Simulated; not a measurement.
## Data sheet: Os (DFT)

Os:
```
Os
1.0
    2.73624     0.00000     0.00000
   -1.36812     2.36965     0.00000
    0.00000     0.00000     4.32270
Os
2
Direct
  0.33333   0.66667   0.75000
  0.66667   0.33333   0.25000
```

Space group P6_3/mmc (No. 194), hcp (Mg type); conventional cell a = b = 2.736 Å, c = 4.323 Å, α = β = 90.00°, γ = 120.00°.

Method: PBE+D3(BJ) (plane waves, PAW). Geometry: relaxed at this level of theory. Other levels are named where they apply.

**Cell and energy**

* **Volume per atom**: 14.01 Å³
* **Density**: 22.54 g/cm³

**Electronic structure**

* **Electronic character**: metallic (no gap)
* **Density of states at the Fermi level**: 0.60 states/eV per atom (mean over ±0.08 eV)

**Mechanics**

* **Bulk modulus (Birch–Murnaghan fit)**: 418 GPa
* **Pressure derivative B′**: 4.8
* **Elastic constants (relaxed ions, GPa)**: C11 = 775, C12 = 231, C13 = 224, C33 = 868, C44 = 271
* **Mechanical stability**: stable (all eigenvalues of C positive)
* **Hill bulk and shear moduli**: 419 and 278 GPa
* **Young's modulus**: 684 GPa
* **Poisson's ratio**: 0.23
* **Debye temperature from the elastic constants**: 481 K

Measured values beside these (the calculation is for a static lattice, so differences also hold thermal and zero-point effects unless the basis says static lattice):

```tsv
quantity	measured	PBE+D3(BJ)	basis and source
V (Å³/atom)	13.85	14.01	static lattice; 0 K; as given in K. Lejaeghere, V. Van Speybroeck, G. Van Oost et al., Critical reviews in solid state and materials sciences (2013), arXiv:1204.2733
B₀ (GPa)	425	418	static lattice; 0 K; zero-point energy and finite temperature contributions removed; as given in Vázquez-Parga, Fernández-Martínez, Viñes, J. Chem. Theory Comput. (2023), doi:10.1021/acs.jctc.3c00612
C11 (GPa)	763	775	0 K or low temperature; 0 K; as given in Zhong-Li Liu, Ya-Dong Wei, Xiao-Dong Xu et al., Computational Materials Science (2023), arXiv:2002.00005
C12 (GPa)	228	231	0 K or low temperature; 0 K; as given in Zhong-Li Liu, Ya-Dong Wei, Xiao-Dong Xu et al., Computational Materials Science (2023), arXiv:2002.00005
C13 (GPa)	218	224	0 K or low temperature; 0 K; as given in Zhong-Li Liu, Ya-Dong Wei, Xiao-Dong Xu et al., Computational Materials Science (2023), arXiv:2002.00005
C33 (GPa)	843	868	0 K or low temperature; 0 K; as given in Zhong-Li Liu, Ya-Dong Wei, Xiao-Dong Xu et al., Computational Materials Science (2023), arXiv:2002.00005
C44 (GPa)	269	271	0 K or low temperature; 0 K; as given in Zhong-Li Liu, Ya-Dong Wei, Xiao-Dong Xu et al., Computational Materials Science (2023), arXiv:2002.00005
```

The PBE+D3(BJ) relaxation kept the symmetry of its start. No spin polarisation was allowed. The pairwise dispersion correction was not fitted to metals. As this level gives no gap, shear constants depend on the k-mesh and smearing (Fermi–Dirac, 0.1 eV here). Axis ratios of metals converge slowly with the k-mesh, so a and c are less sure than the volume. Scalar-relativistic: spin–orbit coupling is off unless named, which matters more the heavier the elements.

Potentials: the later of the program's two PAW sets.
